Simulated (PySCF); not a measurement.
# [NH4]+ (ammonium) at r2SCAN/def2-TZVPP

What is the vertical singlet–triplet gap of [NH4]+ (ammonium) at r2SCAN/def2-TZVPP? The job is set up through a Python script.

The calculation is run with PySCF 2.14.0.

3 further runs of the same task are left out: 1 that didn't finish, 2 set aside as unsound or not needed.

**What is known from experiment.**

The rotational data for the gas-phase ion belong to the deuterated isotopologue $\mathrm{NH_3D^+}$, a prolate symmetric top. Its ground-state constant is $B_0 = 131412.1315 \pm 0.013$ MHz ($1\sigma$), from millimetre-wave action spectroscopy of ions in a 4 K trap, fitted together with earlier ro-vibrational data [2]. The $J_K = 1_0$–$0_0$ frequency, equal to $2B_0 - 4D_J$, is $262817 \pm 6$ MHz ($3\sigma$), derived from infrared laser spectra, in a discharge, of the isotopologue's $\nu_4$ band, which is an N–H stretch and not the bend that carries this label in $\mathrm{NH_4^+}$ [1]. Zero-point motion places $B_0$ slightly below the equilibrium constant.

The vibrational values come from infrared spectra of ions in ices. The $\nu_4$ bend lies near 1450 cm$^{-1}$ in unphotolysed HNCO/NH$_3$ ice warmed to 120 K [4], near 1475 cm$^{-1}$ in photolysed H$_2$O/CO$_2$/NH$_3$/O$_2$ ices at 160 K [4], and near 1490 cm$^{-1}$ in ion-irradiated H$_2$O:NH$_3$:CO ice at 13 K [3]. Differences in matrix, counterion and temperature may explain the spread. A broad feature at 3000 cm$^{-1}$ in the HNCO/NH$_3$ ice is assigned to $\nu_1$, following earlier literature, and blends with overtones and combinations [4]. That stretch is infrared-inactive in the free tetrahedral ion, so the feature is a doubtful measure of its frequency.

Sources

[1] "Improved determination of the 1(0)-0(0) rotational frequency of NH3D+ from the high resolution spectrum of the v4 infrared band" (2013, arXiv:1306.3792)
[2] "Laboratory rotational ground state transitions of NH$_3$D$^+$ and CF$^+$" (2016, arXiv:1607.02369)
[3] "Radiolysis of ammonia-containing ices by energetic, heavy and highly charged ions inside dense astrophysical environments" (2009, arXiv:0910.3595)
[4] "Origin of the 6.85 micron band near young stellar objects: The ammonium ion (NH4+) revisited" (2002, arXiv:astro-ph/0212230)

This is context; the session makes no direct comparison.

## Step 1: The structure to begin with

[NH4]+ has 5 atoms, charge +1, and is taken as a singlet. SMILES: `[NH4+]`. Geometry: relaxed at PBE0-D4/def2-TZVP.

Bond lengths: N1–H2 1.024 Å, N1–H3 1.024 Å, N1–H4 1.024 Å, N1–H5 1.024 Å. Angles: H2–N1–H3 109.5°, H2–N1–H4 109.5°, H2–N1–H5 109.5°, H3–N1–H4 109.5°, H3–N1–H5 109.5°, H4–N1–H5 109.5°.

## Step 2: The energy at r2SCAN/def2-TZVPP

Contents of start.xyz:

```xyz
5
H4N
N      0.000010     0.000010     0.000000
H      0.453330    -0.447860     0.801010
H     -0.972430     0.216180     0.235210
H      0.023940    -0.633460    -0.803650
H      0.495160     0.865130    -0.232580
```

Contents of input.py:

```python
# [NH4+]
from pyscf import gto, dft

mol = gto.Mole()
mol.atom = 'start.xyz'
mol.verbose = 3
mol.basis = 'def2-tzvpp'
mol.max_memory = 1860
mol.charge = 1
mol.build()

myscf = dft.RKS(mol)
myscf.xc = 'r2scan'
myscf.grids.level = 5
myscf.conv_tol = 1e-10
myscf.kernel()
if not myscf.converged:
    myscf = myscf.newton().run(myscf.mo_coeff, myscf.mo_occ)

e_final = myscf.e_tot
print('E(%s) = %.9f' % ('R2SCAN', e_final))
```

On the command line:

```bash
$ OMP_NUM_THREADS=1 python input.py
```

Log:

```text
converged SCF energy = -56.8890819472225
E(R2SCAN) = -56.889081947
```

Wall time 19 s (1 thread of Arm Neoverse N1, shared host); peak memory 0.45 GiB.

## Step 3: The triplet

Contents of run.py:

```python
from pyscf import gto, dft

mol = gto.M(
    atom='''
N    0.000010   0.000010   0.000000
H    0.453330  -0.447860   0.801010
H   -0.972430   0.216180   0.235210
H    0.023940  -0.633460  -0.803650
H    0.495160   0.865130  -0.232580
''',
    max_memory=1860,
    spin=2,
    basis='def2-tzvpp',
    charge=1,
    verbose=4,
)

mf = dft.UKS(mol)
mf.xc = 'r2scan'
mf.conv_tol = 1e-10
mf.grids.level = 5
mf.kernel()
if not mf.converged:
    mf = mf.newton().run(mf.mo_coeff, mf.mo_occ)

e_final = mf.e_tot
print(f'total energy: {e_final:.8f} hartree')
```

On the command line:

```bash
$ OMP_NUM_THREADS=1 python run.py
```

Log:

```text
PySCF version 2.14.0

[INPUT] num. atoms = 5
[INPUT] num. electrons = 10
[INPUT] charge = 1
[INPUT] spin (= nelec alpha-beta = 2S) = 2
[INPUT] symmetry False subgroup None
[INPUT] Mole.unit = angstrom
[INPUT] Symbol           X                Y                Z      unit          X                Y                Z       unit  Magmom
[INPUT]  1 N      0.000010000000   0.000010000000   0.000000000000 AA    0.000018897261   0.000018897261   0.000000000000 Bohr   0.0
[INPUT]  2 H      0.453330000000  -0.447860000000   0.801010000000 AA    0.856669544049  -0.846332742148   1.513689523038 Bohr   0.0
[INPUT]  3 H     -0.972430000000   0.216180000000   0.235210000000 AA   -1.837626375311   0.408520993608   0.444482481759 Bohr   0.0
[INPUT]  4 H      0.023940000000  -0.633460000000  -0.803650000000 AA    0.045240043422  -1.197065910867  -1.518678400007 Bohr   0.0
[INPUT]  5 H      0.495160000000   0.865130000000  -0.232580000000 AA    0.935716787840   1.634858762145  -0.439512502051 Bohr   0.0

nuclear repulsion = 16.375270085821
number of shells = 35
number of NR pGTOs = 110
number of NR cGTOs = 87
basis = def2-tzvpp
ecp = {}

[... 38 lines left out ...]
[... the frontier-level lines of each cycle are left out ...]
[... 11 lines left out ...]
[... 11 lines left out ...]
[... 11 lines left out ...]
[... 11 lines left out ...]
[... 11 lines left out ...]
[... 12 lines left out ...]
[... 11 lines left out ...]
[... 5 lines left out ...]

cycle= 40 E= -56.3582157285974  delta_E= -1.24e-07  |g|= 2.79e-05  |ddm|= 0.00452


cycle= 41 E= -56.3582157299487  delta_E= -1.35e-09  |g|= 3.68e-06  |ddm|= 0.000451


cycle= 42 E= -56.3582157297306  delta_E= 2.18e-10  |g|= 1.3e-05  |ddm|= 0.000124


cycle= 43 E= -56.3582157299509  delta_E= -2.2e-10  |g|= 1.04e-06  |ddm|= 0.000162


cycle= 44 E= -56.3582157299754  delta_E= -2.46e-11  |g|= 5.15e-07  |ddm|= 6.22e-05


Extra cycle  E= -56.3582157299756  delta_E= -1.99e-13  |g|= 3.44e-07  |ddm|= 3.06e-06
converged SCF energy = -56.3582157299756  <S^2> = 2.0050898  2S+1 = 3.0033913
total energy: -56.35821573 hartree
```

It took 2.9 min on 1 thread of Arm Neoverse N1, shared host; peak memory 0.48 GiB.

## Step 4: Outcome

At r2SCAN/def2-TZVPP:

| quantity | value |
| --- | --- |
| singlet: total energy | -56.88908 Eh |
| singlet: HOMO energy | -21.44 eV |
| singlet: LUMO energy | -5.67 eV |
| singlet: HOMO–LUMO gap | 15.77 eV |
| triplet: total energy | -56.35822 Eh |
| triplet: HOMO energy (highest over α and β) | -9.29 eV |
| triplet: ⟨S²⟩ | 2.005 |
| vertical energy of the triplet above the singlet | 14.446 eV |

At this shape the triplet lies 14.45 eV (333 kcal/mol) above the singlet. Mulliken charges (singlet) run from +0.02 on N1 to +0.25 on H2. Mulliken charges (triplet) run from +0.01 on H2 to +0.67 on N1.
